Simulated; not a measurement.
**HCl with C₂H₃N: superposition error and deformation**

How much of this pair's binding is borrowed basis, and how much do the fragments pay to take the shapes they have in the pair?

Method: PBE0-D4 structures, single points in def2-TZVPPD; program: unnamed code, Gaussian basis.

Levels: PBE-D4, revPBE-D4, BLYP-D4, r2SCAN-D4, B97M-V, PBE0-D4, B3LYP-D4, HSE06-D4, wB97X-V, wB97M-V, B2PLYP, Hartree-Fock, MP2, CCSD, CCSD(T).

Cores are frozen in the correlated methods. B3LYP uses VWN-RPA correlation. B2PLYP carries no dispersion term here.

129 further runs of the same task are left out: 129 set aside as unsound or not needed. Runs told in other sessions of the task aren't counted.

### Step 1. Starting geometry

The relaxed pair: 8 atoms, charge 0, spin multiplicity 1.

Atoms are counted from 1 here; the program's logs count them from 0.

Bond lengths: Cl1–H2 1.299 Å, C3–C4 1.447 Å, C3–H6 1.091 Å, C3–H7 1.091 Å, C3–H8 1.091 Å, C4–N5 1.147 Å. Angles: C4–C3–H6 109.9°, C4–C3–H7 109.9°, C4–C3–H8 109.9°, H6–C3–H7 109.0°, H6–C3–H8 109.0°, H7–C3–H8 109.0°, C3–C4–N5 180.0°.

As a file:

```
Cl   -1.5484    0.7309   -3.7928
H    -1.0795    0.4993   -2.6038
C     0.6247   -0.2896    1.5086
C     0.0706   -0.0388    0.1956
N    -0.3683    0.1599   -0.8450
H     1.7140   -0.3121    1.4540
H     0.3194    0.4992    2.1976
H     0.2677   -1.2489    1.8857
```

Atoms 1 to 2 are fragment A (HCl), the rest fragment B (C₂H₃N). From earlier runs, pair energy (eV) and counterpoise interaction (meV):

```csv
method,E(pair),interaction
PBE-D4,-16143.94108,-300
revPBE-D4,-16150.73065,-265
BLYP-D4,-16152.55618,-269
r2SCAN-D4,-16150.55676,-274
B97M-V,-16150.13822,-265
PBE0-D4,-16145.11274,-287
B3LYP-D4,-16154.40692,-272
HSE06-D4,-16144.69019,-287
wB97X-V,-16150.56845,-256
wB97M-V,-16151.41895,-249
B2PLYP,-16147.15092,-245
Hartree-Fock,-16111.42386,-150
MP2,-16131.13692,-266
CCSD(T),-16132.96574,-232
```

First each fragment is run alone in its own basis, frozen in the shape it has in the pair (a, b).

### Step 2. PBE-D4/def2-TZVPPD

The input, a/in.yaml:

```yaml
crystal:
  periodic: [false, false, false]
  atoms:
    - {symbol: Cl, position_ang: [-1.548433, 0.730914, -3.792773]}
    - {symbol: H, position_ang: [-1.079532, 0.499333, -2.603754]}
basis:
  gaussian: {orbitals: "def2-TZVPPD.json"}
hamiltonian: {xc: pbe, dispersion: d4}
```

The input, b/in.yaml:

```yaml
crystal:
  periodic: [false, false, false]
  atoms:
    - {symbol: C, position_ang: [0.624650, -0.289574, 1.508573]}
    - {symbol: C, position_ang: [0.070550, -0.038849, 0.195609]}
    - {symbol: N, position_ang: [-0.368298, 0.159936, -0.845039]}
    - {symbol: H, position_ang: [1.713951, -0.312072, 1.453970]}
    - {symbol: H, position_ang: [0.319428, 0.499161, 2.197620]}
    - {symbol: H, position_ang: [0.267683, -1.248949, 1.885695]}
basis:
  gaussian: {orbitals: "def2-TZVPPD.json"}
hamiltonian: {xc: pbe, dispersion: d4}
```

The basis file named in the input lies beside it (Basis Set Exchange, JSON).

The same command starts each run, in its folder.

On the command line:

```sh
$ dft run in.yaml --threads 4 --pin off --events-out ev --progress --plain --max-ram 9574MiB
```

a printed:

```text
Functional definition: PBE
  name "PBE"
  cite "Perdew, Burke & Ernzerhof, Phys. Rev. Lett. 77, 3865 (1996) doi:10.1103/PhysRevLett.77.3865"
  parent pbe
  parameter kappa = 0.804
  parameter beta = 0.06672455060314922
  exchange = pbe_x(kappa = kappa, mu = beta*pi^2/3)
  correlation = pbe_c(beta = beta)
383 factors; their error is unknown
mean field evaluation 1: about -12534.0241 eV, gradient 1.2e1 eV
mean field evaluation 2: about -12533.9668 eV, gradient 1.4e1 eV
mean field evaluation 4: about -12534.3620 eV, gradient 5.9e-1 eV
mean field evaluation 8: about -12534.3557 eV, gradient 4.6e-3 eV
mean field -12534.35568936 eV, -460.6290754927 hartree, gradient 5.4e-5 eV, S^2 0.000000; 0 other end points of the search recorded, 0 dependent functions left out
reference -12534.35573816 eV, -460.6290772859 hartree; 9, 9 occupied and 59, 59 virtual orbitals, 383 factors
Total energy: -12534.36141840 eV, -460.6292860308 hartree
```

Log of b, cut to the lines that bear on the results:

```text
[... 4 set-up lines as earlier in the session ...]
[...]
704 factors; their error is unknown
[...]
mean field -3609.20933683 eV, -132.6359967187 hartree, gradient 2.9e-5 eV, S^2 0.000000; 0 other end points of the search recorded, 0 dependent functions left out
reference -3609.20937053 eV, -132.6359979571 hartree; 11, 11 occupied and 151, 151 virtual orbitals, 704 factors
Total energy: -3609.27386145 eV, -132.6383679545 hartree
```

Wall times: 0.25 s (a), 0.76 s (b) on 4 threads of Arm Neoverse V1, shared host.

### Step 3. r2SCAN-D4/def2-TZVPPD

Each input of step 2 (a, b) changes in the same lines:

```diff
-hamiltonian: {xc: pbe, dispersion: d4}
+hamiltonian: {xc: r2scan, dispersion: d4}
```

Each run has its own folder and the same command.

On the command line:

```sh
$ dft run in.yaml --threads 4 --pin off --events-out ev --progress --plain --max-ram 9574MiB
```

Log of a, cut to the lines that bear on the results:

```text
Functional definition: r2SCAN
  name "r2SCAN"
  cite "Furness, Kaplan, Ning, Perdew & Sun, J. Phys. Chem. Lett. 11, 8208 (2020) doi:10.1021/acs.jpclett.0c02405"
  cite "Furness, Kaplan, Ning, Perdew & Sun, J. Phys. Chem. Lett. 11, 9248 (2020) doi:10.1021/acs.jpclett.0c03077"
  parent r2scan
[...]
383 factors; their error is unknown
[...]
mean field -12538.64478246 eV, -460.7866967566 hartree, gradient 5.0e-6 eV, S^2 0.000000; 0 other end points of the search recorded, 0 dependent functions left out
reference -12538.64479945 eV, -460.7866973810 hartree; 9, 9 occupied and 59, 59 virtual orbitals, 383 factors
Total energy: -12538.64606981 eV, -460.7867440659 hartree
```

Output in b, cut to the lines that bear on the results:

```text
[... 5 set-up lines as earlier in the session ...]
[...]
704 factors; their error is unknown
[...]
mean field -3611.61763128 eV, -132.7244999070 hartree, gradient 7.3e-6 eV, S^2 0.000000; 0 other end points of the search recorded, 0 dependent functions left out
reference -3611.61764120 eV, -132.7245002717 hartree; 11, 11 occupied and 151, 151 virtual orbitals, 704 factors
Total energy: -3611.63305068 eV, -132.7250665596 hartree
```

Wall times: 0.61 s (a), 1.7 s (b) on 4 threads of Arm Neoverse V1, shared host.

### Step 4. PBE0-D4/def2-TZVPPD

The same edit goes into each in.yaml of step 3 (a, b):

```diff
-hamiltonian: {xc: r2scan, dispersion: d4}
+hamiltonian: {xc: pbe0, dispersion: d4}
+output: {orbitals: {seedname: orbitals}}
```

One command serves all of them, each in its own folder.

On the command line:

```sh
$ dft run in.yaml --threads 4 --pin off --events-out ev --progress --plain --max-ram 9574MiB
```

Log of a, cut to the lines that bear on the results:

```text
Functional definition: PBE0
  name "PBE0"
  cite "Adamo & Barone, J. Chem. Phys. 110, 6158 (1999) doi:10.1063/1.478522"
[... 2 set-up lines as earlier in the session ...]
[...]
393 factors; their error is unknown
[...]
mean field -12535.37279356 eV, -460.6664533824 hartree, gradient 1.9e-5 eV, S^2 0.000000; 0 other end points of the search recorded, 0 dependent functions left out
reference -12535.37282901 eV, -460.6664546853 hartree; 9, 9 occupied and 59, 59 virtual orbitals, 393 factors
Total energy: -12535.37742255 eV, -460.6666234946 hartree
```

Log of b, cut to the lines that bear on the results:

```text
[... 5 set-up lines as earlier in the session ...]
[...]
704 factors; their error is unknown
[...]
mean field -3609.39064166 eV, -132.6426595480 hartree, gradient 2.7e-5 eV, S^2 0.000000; 0 other end points of the search recorded, 0 dependent functions left out
reference -3609.39066688 eV, -132.6426604749 hartree; 11, 11 occupied and 151, 151 virtual orbitals, 704 factors
Total energy: -3609.44371455 eV, -132.6446099408 hartree
```

Times: 0.3 s (a), 0.96 s (b) on 4 threads of Arm Neoverse V1, shared host.

Fields of b:

Orbitals, density, ELF and potential are computed afterwards from the orbital file.

Frontier orbitals at PBE0-D4/def2-TZVPPD, with the share of their density that lies nearest to each atom:

```csv
orbital,energy (eV),lies on
HOMO,-9.49,N3 53 %; C2 34 %; H4 7 %
LUMO,0.01,"H4, H5, H6 about 27 % each; C2 8 %; N3 7 %"
```

ELF in a plane through or near 3 of the atoms.

Ten even steps from '0' (0.00) to '9' (0.96):
```
0000000000000000000000000000
0000000000000000000000000000
0000000000000000000000000000
0000000000000000000000000000
0000000001343000000000000000
0000000025887200122222200000
0000000026898311344445421000
0000000025898535677778863100
0000000024887567578789985200
0000000012523385328239997300
0000000012535485568259997300
0000000025898667678789985200
0000000137999645677778863100
0000000158999411244445421000
0000000147999300122222200000
0000000003675100000000000000
0000000000221000000000000000
0000000000000000000000000000
0000000000000000000000000000
0000000000000000000000000000
```
The map spans 9.4 Å across and 7.0 Å up, centred on the molecule. Atoms in the plane (x, y in Å): C1 (-0.5, 0.0), C2 (1.0, 0.0), N3 (2.1, 0.0).

On the surface of density 0.002 e/bohr³ the electrostatic potential runs from -1.83 V near N3 to 1.54 V near H6.

### Step 5. B3LYP-D4/def2-TZVPPD

Each input of step 4 (a, b) changes in the same lines:

```diff
-hamiltonian: {xc: pbe0, dispersion: d4}
-output: {orbitals: {seedname: orbitals}}
+hamiltonian: {xc: {name: B3LYP}, dispersion: d4}
```

The same command starts each run, in its folder.

On the command line:

```sh
$ dft run in.yaml --threads 4 --pin off --events-out ev --progress --plain --max-ram 9574MiB
```

a printed, cut to the lines that bear on the results:

```text
Functional definition: B3LYP
  name "B3LYP"
  cite "Stephens, Devlin, Chabalowski & Frisch, J. Phys. Chem. 98, 11623 (1994) doi:10.1021/j100096a001"
  cite "Becke, Phys. Rev. A 38, 3098 (1988) doi:10.1103/PhysRevA.38.3098"
  cite "Lee, Yang & Parr, Phys. Rev. B 37, 785 (1988) doi:10.1103/PhysRevB.37.785"
  cite "Vosko, Wilk & Nusair, Can. J. Phys. 58, 1200 (1980) doi:10.1139/p80-159"
[...]
393 factors; their error is unknown
[...]
mean field -12540.02902213 eV, -460.8375666264 hartree, gradient 2.4e-5 eV, S^2 0.000000; 0 other end points of the search recorded, 0 dependent functions left out
reference -12540.02922499 eV, -460.8375740814 hartree; 9, 9 occupied and 59, 59 virtual orbitals, 393 factors
Total energy: -12540.03844270 eV, -460.8379128259 hartree
```

b printed, cut to the lines that bear on the results:

```text
[... 6 set-up lines as earlier in the session ...]
[...]
704 factors; their error is unknown
[...]
mean field -3613.98750464 eV, -132.8115911470 hartree, gradient 2.9e-5 eV, S^2 0.000000; 0 other end points of the search recorded, 0 dependent functions left out
reference -3613.98771561 eV, -132.8115988999 hartree; 11, 11 occupied and 151, 151 virtual orbitals, 704 factors
Total energy: -3614.09127658 eV, -132.8154046951 hartree
```

Wall times: 0.35 s (a), 1.1 s (b) on 4 threads of Arm Neoverse V1, shared host.

### Step 6. wB97X-V/def2-TZVPPD

Each input of step 5 (a, b) changes in the same lines:

```diff
-hamiltonian: {xc: {name: B3LYP}, dispersion: d4}
+hamiltonian: {xc: {name: wB97X-V}}
```

Each run has its own folder and the same command.

On the command line:

```sh
$ dft run in.yaml --threads 4 --pin off --events-out ev --progress --plain --max-ram 9574MiB
```

a printed, cut to the lines that bear on the results:

```text
Functional definition: wB97X-V
  name "wB97X-V"
  cite "Mardirossian & Head-Gordon, Phys. Chem. Chem. Phys. 16, 9904 (2014) doi:10.1039/C3CP54374A"
  cite "Becke, J. Chem. Phys. 107, 8554 (1997) doi:10.1063/1.475007"
  cite "Vydrov & Van Voorhis, J. Chem. Phys. 133, 244103 (2010) doi:10.1063/1.3521275"
[...]
      + integral(e_c_pw_opposite_spin*poly(b97_u_opposite, cos0, cos1)) + vv10(b, c)
386 factors; their error is unknown
86 factors; integrals over basis functions are off by at most 5.7e-5 eV
[...]
mean field -12537.64090111 eV, -460.7498047974 hartree, gradient 1.8e-5 eV, S^2 0.000000; 0 other end points of the search recorded, 0 dependent functions left out
reference -12537.64089882 eV, -460.7498047134 hartree; 9, 9 occupied and 59, 59 virtual orbitals, 386 factors
Total energy: -12537.64089882 eV, -460.7498047134 hartree
```

b printed, cut to the lines that bear on the results:

```text
[... 5 set-up lines as earlier in the session ...]
[...]
      + integral(e_c_pw_opposite_spin*poly(b97_u_opposite, cos0, cos1)) + vv10(b, c)
704 factors; their error is unknown
211 factors; integrals over basis functions are off by at most 1.7e-5 eV
[...]
mean field -3612.66679112 eV, -132.7630558203 hartree, gradient 3.4e-5 eV, S^2 0.000000; 0 other end points of the search recorded, 0 dependent functions left out
reference -3612.66678948 eV, -132.7630557597 hartree; 11, 11 occupied and 151, 151 virtual orbitals, 704 factors
Total energy: -3612.66678948 eV, -132.7630557597 hartree
```

They took 0.71 s (a), 2.7 s (b) on 4 threads of Arm Neoverse V1, shared host.

### Step 7. wB97M-V/def2-TZVPPD

Each input of step 6 (a, b) changes in the same lines:

```diff
-hamiltonian: {xc: {name: wB97X-V}}
+hamiltonian: {xc: {name: wB97M-V}}
```

Each run has its own folder and the same command.

On the command line:

```sh
$ dft run in.yaml --threads 4 --pin off --events-out ev --progress --plain --max-ram 9574MiB
```

Log of a, cut to the lines that bear on the results:

```text
Functional definition: wB97M-V
  name "wB97M-V"
  cite "Mardirossian & Head-Gordon, J. Chem. Phys. 144, 214110 (2016) doi:10.1063/1.4952647"
[... 2 set-up lines as earlier in the session ...]
  # Of w^i u^j: cxij and so on, Table III.
[...]
  gx(w, u) = 1 - cx + cx01*u + cx10*w
[...]
      + integral(e_c_pw_mod_opposite_spin*gos(b97_w_opposite, b97_u_opposite)) + vv10(b, c)
386 factors; their error is unknown
86 factors; integrals over basis functions are off by at most 5.7e-5 eV
[...]
mean field -12538.77333318 eV, -460.7914209086 hartree, gradient 1.8e-5 eV, S^2 0.000000; 0 other end points of the search recorded, 0 dependent functions left out
reference -12538.77339177 eV, -460.7914230618 hartree; 9, 9 occupied and 59, 59 virtual orbitals, 386 factors
Total energy: -12538.77339177 eV, -460.7914230618 hartree
```

Log of b, cut to the lines that bear on the results:

```text
[... 5 set-up lines as earlier in the session ...]
  # Of w^i u^j: cxij and so on, Table III.
[...]
  gx(w, u) = 1 - cx + cx01*u + cx10*w
[...]
      + integral(e_c_pw_mod_opposite_spin*gos(b97_w_opposite, b97_u_opposite)) + vv10(b, c)
704 factors; their error is unknown
211 factors; integrals over basis functions are off by at most 1.7e-5 eV
[...]
mean field -3612.39261751 eV, -132.7529801260 hartree, gradient 1.2e-5 eV, S^2 0.000000; 0 other end points of the search recorded, 0 dependent functions left out
reference -3612.39265943 eV, -132.7529816664 hartree; 11, 11 occupied and 151, 151 virtual orbitals, 704 factors
Total energy: -3612.39265943 eV, -132.7529816664 hartree
```

Times: 0.76 s (a), 3.2 s (b) on 4 threads of Arm Neoverse V1, shared host.

### Step 8. B2PLYP/def2-TZVPPD

The same edit goes into each in.yaml of step 7 (a, b):

```diff
-hamiltonian: {xc: {name: wB97M-V}}
+hamiltonian: {xc: {name: B2PLYP}}
```

Each run has its own folder and the same command.

On the command line:

```sh
$ dft run in.yaml --threads 4 --pin off --events-out ev --progress --plain --max-ram 9574MiB
```

Log of a, cut to the lines that bear on the results:

```text
Functional definition: B2PLYP
  name "B2PLYP"
  cite "Grimme, J. Chem. Phys. 124, 034108 (2006) doi:10.1063/1.2148954"
[... 2 set-up lines as earlier in the session ...]
[...]
384 factors; integrals over basis functions are off by at most 1.3e-3 eV
[...]
mean field -12534.15858240 eV, -460.6218319455 hartree, gradient 1.1e-6 eV, S^2 0.000000; 0 other end points of the search recorded, 0 dependent functions left out
5 core orbitals not correlated: weight in the atoms' cores, before any rotation towards them, 1.000 or more for the frozen orbitals, at most 0.000 for the correlated occupied ones
reference -12534.15870686 eV, -460.6218365193 hartree; 4, 4 occupied and 59, 59 virtual orbitals, 384 factors
second order -6.75916102 eV of doubles, -0.00000000 eV of singles
Total energy: -12535.98368034 eV, -460.6889030575 hartree
```

b printed, cut to the lines that bear on the results:

```text
[... 5 set-up lines as earlier in the session ...]
[...]
957 factors; integrals over basis functions are off by at most 1.0e-3 eV
[...]
mean field -3606.26785705 eV, -132.5278993305 hartree, gradient 5.0e-6 eV, S^2 0.000000; 0 other end points of the search recorded, 0 dependent functions left out
3 core orbitals not correlated: weight in the atoms' cores, before any rotation towards them, 1.000 or more for the frozen orbitals, at most 0.000 for the correlated occupied ones
reference -3606.26799108 eV, -132.5279042560 hartree; 8, 8 occupied and 151, 151 virtual orbitals, 957 factors
second order -17.19578598 eV of doubles, -0.00000000 eV of singles
Total energy: -3610.91085330 eV, -132.6985262954 hartree
```

Times: 0.41 s (a), 2.4 s (b) on 4 threads of Arm Neoverse V1, shared host.

### Step 9. BLYP-D4/def2-TZVPPD

The same edit goes into each in.yaml of step 8 (a, b):

```diff
-hamiltonian: {xc: {name: B2PLYP}}
+hamiltonian: {xc: {name: BLYP}, dispersion: d4}
```

One command serves all of them, each in its own folder.

On the command line:

```sh
$ dft run in.yaml --threads 4 --pin off --events-out ev --progress --plain --max-ram 9574MiB
```

Log of a, cut to the lines that bear on the results:

```text
Functional definition: BLYP
  name "BLYP"
[... 2 set-up lines as earlier in the session ...]
[...]
383 factors; their error is unknown
[...]
mean field -12539.44210251 eV, -460.8159977283 hartree, gradient 6.4e-5 eV, S^2 0.000000; 0 other end points of the search recorded, 0 dependent functions left out
reference -12539.44236938 eV, -460.8160075354 hartree; 9, 9 occupied and 59, 59 virtual orbitals, 383 factors
Total energy: -12539.45590374 eV, -460.8165049138 hartree
```

Log of b, cut to the lines that bear on the results:

```text
[... 4 set-up lines as earlier in the session ...]
[...]
704 factors; their error is unknown
[...]
mean field -3612.67549356 eV, -132.7633756291 hartree, gradient 6.5e-5 eV, S^2 0.000000; 0 other end points of the search recorded, 0 dependent functions left out
reference -3612.67578192 eV, -132.7633862261 hartree; 11, 11 occupied and 151, 151 virtual orbitals, 704 factors
Total energy: -3612.82473214 eV, -132.7688600456 hartree
```

Times: 0.25 s (a), 1.2 s (b) on 4 threads of Arm Neoverse V1, shared host.

### Step 10. revPBE-D4/def2-TZVPPD

Each input of step 9 (a, b) changes in the same lines:

```diff
-hamiltonian: {xc: {name: BLYP}, dispersion: d4}
+hamiltonian: {xc: {name: revPBE}, dispersion: d4}
```

Each run has its own folder and the same command.

On the command line:

```sh
$ dft run in.yaml --threads 4 --pin off --events-out ev --progress --plain --max-ram 9574MiB
```

Output in a, cut to the lines that bear on the results:

```text
Functional definition: revPBE
  name "revPBE"
  cite "Zhang & Yang, Phys. Rev. Lett. 80, 890 (1998) doi:10.1103/PhysRevLett.80.890"
[... 1 set-up line as earlier in the session ...]
[...]
383 factors; their error is unknown
[...]
mean field -12537.30936085 eV, -460.7376209176 hartree, gradient 5.7e-5 eV, S^2 0.000000; 0 other end points of the search recorded, 0 dependent functions left out
reference -12537.30942164 eV, -460.7376231516 hartree; 9, 9 occupied and 59, 59 virtual orbitals, 383 factors
Total energy: -12537.33269224 eV, -460.7384783306 hartree
```

Log of b, cut to the lines that bear on the results:

```text
[... 4 set-up lines as earlier in the session ...]
[...]
704 factors; their error is unknown
[...]
mean field -3612.88456130 eV, -132.7710587266 hartree, gradient 6.8e-5 eV, S^2 0.000000; 0 other end points of the search recorded, 0 dependent functions left out
reference -3612.88460382 eV, -132.7710602894 hartree; 11, 11 occupied and 151, 151 virtual orbitals, 704 factors
Total energy: -3613.12688023 eV, -132.7799637830 hartree
```

They took 0.25 s (a), 1.1 s (b) on 4 threads of Arm Neoverse V1, shared host.

### Step 11. B97M-V/def2-TZVPPD

Each input of step 10 (a, b) changes in the same lines:

```diff
-hamiltonian: {xc: {name: revPBE}, dispersion: d4}
+hamiltonian: {xc: {name: B97M-V}}
```

One command serves all of them, each in its own folder.

On the command line:

```sh
$ dft run in.yaml --threads 4 --pin off --events-out ev --progress --plain --max-ram 9574MiB
```

Log of a, cut to the lines that bear on the results:

```text
Functional definition: B97M-V
  name "B97M-V"
  cite "Mardirossian & Head-Gordon, J. Chem. Phys. 142, 074111 (2015) doi:10.1063/1.4907719"
[... 2 set-up lines as earlier in the session ...]
  # Of w^i u^j: cxij and so on, Table III.
[...]
  gx(w, u) = cx00 + cx01*u + cx02*u^2 + (cx10 + cx11*u)*w
[...]
  gos(w, u) = cos00 + cos01*u + cos03*u^3 + cos10*w + cos32*w^3*u^2
[...]
      + integral(e_c_pw_mod_opposite_spin*gos(b97_w_opposite, b97_u_opposite)) + vv10(b, c)
383 factors; their error is unknown
[...]
mean field -12536.25415125 eV, -460.6988426800 hartree, gradient 4.3e-5 eV, S^2 0.000000; 0 other end points of the search recorded, 0 dependent functions left out
reference -12536.25422238 eV, -460.6988452941 hartree; 9, 9 occupied and 59, 59 virtual orbitals, 383 factors
Total energy: -12536.25422238 eV, -460.6988452941 hartree
```

b printed, cut to the lines that bear on the results:

```text
[... 5 set-up lines as earlier in the session ...]
  # Of w^i u^j: cxij and so on, Table III.
[...]
  gx(w, u) = cx00 + cx01*u + cx02*u^2 + (cx10 + cx11*u)*w
[...]
  gos(w, u) = cos00 + cos01*u + cos03*u^3 + cos10*w + cos32*w^3*u^2
[...]
      + integral(e_c_pw_mod_opposite_spin*gos(b97_w_opposite, b97_u_opposite)) + vv10(b, c)
704 factors; their error is unknown
[...]
mean field -3613.61458366 eV, -132.7978865537 hartree, gradient 3.9e-5 eV, S^2 0.000000; 0 other end points of the search recorded, 0 dependent functions left out
reference -3613.61463284 eV, -132.7978883609 hartree; 11, 11 occupied and 151, 151 virtual orbitals, 704 factors
Total energy: -3613.61463284 eV, -132.7978883609 hartree
```

Wall times: 0.6 s (a), 4 s (b) on 4 threads of Arm Neoverse V1, shared host.

[end of part 1 of 3]
